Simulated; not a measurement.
In LDA (plane waves, PAW), Zr in the hcp (Mg type) structure (P6_3/mmc) relaxes to a = 3.143 Å, c = 5.092 Å. Zr has 12 nearest neighbours from 3.13 Å (anticuboctahedral).

Electronic character: metallic (no gap).

An equation-of-state fit gives a bulk modulus of 101 GPa. The relaxed-ion elastic constants in GPa are C11 = 128, C12 = 89.7, C13 = 81.0, C33 = 175, C44 = 18.0. The elastic constants imply a Debye temperature near 214 K.

Measured, for comparison: V (Å³/atom) 23.18 [static lattice; 0 K; as given in K. Lejaeghere, V. Van Speybroeck, G. Van Oost et al., Critical reviews in solid state and materials sciences (2013), arXiv:1204.2733] against 21.79; B₀ (GPa) 95.9 [static lattice; 0 K; sources disagree; as given in Vázquez-Parga, Fernández-Martínez, Viñes, J. Chem. Theory Comput. (2023), doi:10.1021/acs.jctc.3c00612] against 101; C11 (GPa) 155 [0 K or low temperature; 4 K; as given in Emmanuel Clouet, Physical Review B (2012), arXiv:1210.1082] against 128. The calculation is for a static lattice.

The LDA relaxation kept the symmetry of its start. No spin polarisation was allowed. As this level gives no gap, shear constants depend on the k-mesh and smearing (Fermi–Dirac, 0.1 eV here). Axis ratios of metals converge slowly with the k-mesh, so a and c are less sure than the volume. Scalar-relativistic: spin–orbit coupling is off unless named, which matters more the heavier the elements.

Potentials: the earlier of the program's two PAW sets. The files were generated under PBE; for other functionals the program regenerates the frozen cores, and for LDA and PBEsol the local potential too.
